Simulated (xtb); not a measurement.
xtb input (GFN2-xTB):

```bash
xtb mol.xyz --gfn 2 --ohess tight --chrg -1 --uhf 0
```
mol.xyz:
```
11

C     -0.01400536     1.21877374     0.11367710
C     -0.03142660    -0.89745600     0.14212070
C     -1.09336353     0.15128391    -0.19514658
C      1.10670251     0.18432596    -0.16840434
H     -0.01048785     1.54433726     1.15924673
H      0.00268565    -1.81949486    -0.46775683
H     -0.00628312    -1.18703342     1.16364073
H     -1.98833563     0.15616062     0.38447223
H     -1.31194502     0.19388084    -1.24287195
H      1.97061123     0.19596592     0.42316491
H      1.37893456     0.21160454    -1.26404168
```

Output:

```
           -------------------------------------------------
          |                Calculation Setup                |
           -------------------------------------------------

           -------------------------------------------------
          |                 G F N 2 - x T B                 |
           -------------------------------------------------

        Reference                      10.1021/acs.jctc.8b01176
      * Hamiltonian:
        H0-scaling (s, p, d)           1.850000    2.230000    2.230000
        zeta-weighting                 0.500000
      * Dispersion:
        s8                             2.700000
        a1                             0.520000
        a2                             5.000000
        s9                             5.000000
      * Repulsion:
        kExp                           1.500000    1.000000
        rExp                           1.000000
      * Coulomb:
        alpha                          2.000000
        third order                    shell-resolved
        anisotropic                    true
        a3                             3.000000
        a5                             4.000000
        cn-shift                       1.200000
        cn-exp                         4.000000
        max-rad                        5.000000

          ...................................................
          :                      SETUP                      :
          :.................................................:
          :  # basis functions                  23          :
          :  # atomic orbitals                  23          :
          :  # shells                           15          :
          :  # electrons                        24          :
          :  max. iterations                   250          :
          :  Hamiltonian                  GFN2-xTB          :
          :  restarted?                      false          :
          :  GBSA solvation                  false          :
          :  PC potential                    false          :
          :  electronic temp.          300.0000000     K    :
          :  accuracy                    1.0000000          :
          :  -> integral cutoff          0.2500000E+02      :
          :  -> integral neglect         0.1000000E-07      :
          :  -> SCF convergence          0.1000000E-05 Eh   :
          :  -> wf. convergence          0.1000000E-03 e    :
          :  Broyden damping             0.4000000          :
          :  net charge                         -1          :
          :  unpaired electrons                  0          :
          ...................................................

 iter      E             dE          RMSdq      gap      omega  full diag
   1    -12.2526825 -0.122527E+02  0.372E+00    8.52       0.0  T
   2    -12.3446718 -0.919893E-01  0.229E+00    6.19       1.0  T
   3    -12.3473624 -0.269053E-02  0.133E+00    6.58       1.0  T
   4    -12.3475645 -0.202124E-03  0.191E-01    6.60       1.0  T
   5    -12.3475901 -0.255667E-04  0.675E-02    6.59       1.0  T
   6    -12.3475910 -0.931145E-06  0.276E-02    6.61       1.1  T
[...]
     2   6 C        3   6 C                                       1.5291254
     2   6 C        4   6 C                                       1.5291563 (max)
     2   6 C        6   1 H                                       1.0950881 (min)
     2   6 C        7   1 H                                       1.1028370
     3   6 C        8   1 H                                       1.1149974
     3   6 C        9   1 H                                       1.1058156
     4   6 C       10   1 H                                       1.1150235
     4   6 C       11   1 H                                       1.1057440

 * 2 distinct bonds (by element types)

   Z      Z             #   av. dist./Å        max./Å        min./Å
   1 H    6 C           6     1.1065843     1.1150235     1.0950881
   6 C    6 C           2     1.5291408     1.5291563     1.5291254

           -------------------------------------------------
          |               Frequency Printout                |
           -------------------------------------------------
 projected vibrational frequencies (cm⁻¹)
eigval :       -0.00    -0.00    -0.00     0.00     0.00     0.00
eigval :      175.90   660.03   737.88   823.80   857.69   928.43
eigval :      976.33   994.05  1033.93  1052.23  1147.27  1176.61
eigval :     1192.44  1215.07  1253.95  1264.44  1276.62  1491.34
eigval :     1510.57  1525.65  2461.18  2591.86  2621.00  2765.50
eigval :     2779.18  2804.76  2914.24
 reduced masses (amu)
   1:  9.77   2:  9.64   3:  9.88   4:  9.59   5:  9.67   6:  8.33   7:  5.45   8:  7.31
   9:  4.66  10:  2.95  11:  5.99  12:  9.30  13:  1.64  14:  5.98  15:  6.92  16:  8.85
  17:  5.62  18:  2.96  19:  4.47  20:  3.49  21:  5.72  22:  3.78  23:  5.42  24:  1.96
  25:  1.93  26:  2.09  27:  1.79  28:  1.79  29:  1.85  30:  1.55  31:  1.51  32:  1.78
  33:  1.66
 IR intensities (km·mol⁻¹)
   1: 10.17   2:  6.48   3: 25.97   4: 19.80   5: 10.82   6:  2.23   7:  4.51   8: 12.92
   9: 13.60  10:  0.01  11:  0.52  12:  2.97  13:  0.71  14: 10.04  15: 10.26  16:  6.21
  17:  6.59  18:  0.34  19:  4.01  20:  9.51  21: 22.93  22:  8.06  23: 26.55  24: 19.35
  25:114.78  26: 10.07  27:591.77  28:104.95  29:678.63  30:570.34  31: 55.63  32:282.14
  33:180.87
 Raman intensities (Ä⁴*amu⁻¹)
   1:  0.00   2:  0.00   3:  0.00   4:  0.00   5:  0.00   6:  0.00   7:  0.00   8:  0.00
   9:  0.00  10:  0.00  11:  0.00  12:  0.00  13:  0.00  14:  0.00  15:  0.00  16:  0.00
  17:  0.00  18:  0.00  19:  0.00  20:  0.00  21:  0.00  22:  0.00  23:  0.00  24:  0.00
  25:  0.00  26:  0.00  27:  0.00  28:  0.00  29:  0.00  30:  0.00  31:  0.00  32:  0.00
  33:  0.00
 output can be read by thermo (or use thermo option).
 writing <g98.out> molden fake output.
 recommended (thermochemical) frequency scaling factor: 1.0
           -------------------------------------------------
          |             Thermodynamic Functions             |
           -------------------------------------------------

cs  symmetry found (for desy threshold:  0.10E+00) used in thermo

          ...................................................
Note: The following floating-point exceptions are signalling: IEEE_UNDERFLOW_FLAG IEEE_DENORMAL
normal termination of xtb
          :                      SETUP                      :
          :.................................................:
          :  # frequencies                          27      :
          :  # imaginary freq.                       0      :
          :  linear?                             false      :
          :  only rotor calc.                    false      :
          :  symmetry                               cs      :
          :  rotational number                       1      :
          :  scaling factor                  1.0000000      :
          :  rotor cutoff                   50.0000000 cm⁻¹ :
          :  imag. cutoff                  -20.0000000 cm⁻¹ :
          :.................................................:

    mode    ω/cm⁻¹     T·S(HO)/kcal·mol⁻¹    T·S(FR)/kcal·mol⁻¹   T·S(vib)
   ------------------------------------------------------------------------
       1    175.90    -0.70705 ( 99.35%)    -0.68339 (  0.65%)    -0.70690
   ------------------------------------------------------------------------

   temp. (K)  partition function   enthalpy   heat capacity  entropy
                                   cal/mol     cal/K/mol   cal/K/mol   J/K/mol
 298.15  VIB   2.07                  801.293      8.210      4.135
         ROT  0.299E+05              888.752      2.981     23.460
         INT  0.619E+05             1690.045     11.191     27.595
         TR   0.396E+27             1481.254      4.968     37.924
         TOT                        3171.2993    16.1594    65.5190   274.1317

       T/K    H(0)-H(T)+PV         H(T)/Eh          T*S/Eh         G(T)/Eh
   ------------------------------------------------------------------------
    298.15    0.505379E-02    0.967089E-01    0.311302E-01    0.655787E-01
   ------------------------------------------------------------------------

         :::::::::::::::::::::::::::::::::::::::::::::::::::::
         ::                  THERMODYNAMIC                  ::
         :::::::::::::::::::::::::::::::::::::::::::::::::::::
         :: total free energy         -12.128146856388 Eh   ::
         ::.................................................::
         :: total energy              -12.193725560178 Eh   ::
         :: zero point energy           0.091655131364 Eh   ::
         :: G(RRHO) w/o ZPVE           -0.026076427573 Eh   ::
         :: G(RRHO) contrib.            0.065578703791 Eh   ::
         :::::::::::::::::::::::::::::::::::::::::::::::::::::

optimized geometry written to: xtbopt.xyz

           -------------------------------------------------
          | TOTAL ENERGY              -12.193725560178 Eh   |
          | TOTAL ENTHALPY            -12.097016641769 Eh   |
          | TOTAL FREE ENERGY         -12.128146856388 Eh   |
          | GRADIENT NORM               0.000286985867 Eh/α |
          | HOMO-LUMO GAP               8.513338148263 eV   |
           -------------------------------------------------

------------------------------------------------------------------------
------------------------------------------------------------------------
 total:
 SCF:
 ANC optimizer:
 analytical hessian:
```
